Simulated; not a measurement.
TiPbO3 (cubic perovskite): measured values beside static-lattice DFT from the program (plane waves, PAW), each functional on its own relaxed cell.

Basis and source of the measured values:
- a, V: 0 K or low temperature; 0 K; cubic phase extrapolated to 0 K; as given in D. I. Bilc, R. Orlando, R. Shaltaf et al., Physical Review B (2008), arXiv:0805.0753

```json
[
 {"quantity": "a (Å)", "measured": "3.930", "HSE06": "3.923", "LDA": "3.884", "PBE": "3.966", "PBEsol": "3.919", "r²SCAN": "3.935"},
 {"quantity": "V (Å³/atom)", "measured": "12.14", "HSE06": "12.07", "LDA": "11.72", "PBE": "12.48", "PBEsol": "12.04", "r²SCAN": "12.19"}
]
```

Where the basis is not the static lattice, differences also hold thermal and zero-point effects, which the calculations leave out.

Not the usual ambient phase: TiPbO3, cubic perovskite. Unstable at this level: TiPbO3, cubic perovskite with LDA; TiPbO3, cubic perovskite with PBE; TiPbO3, cubic perovskite with r²SCAN. All cells were relaxed under the symmetry of their starts (and spin orders); stability against distortions was not tested throughout. Rows with no word on spin ran without spin polarisation. Scalar-relativistic: spin–orbit coupling is off unless named, which matters more the heavier the elements.

Potentials: the later of the program's two PAW sets.

The program is a plane-wave DFT code.
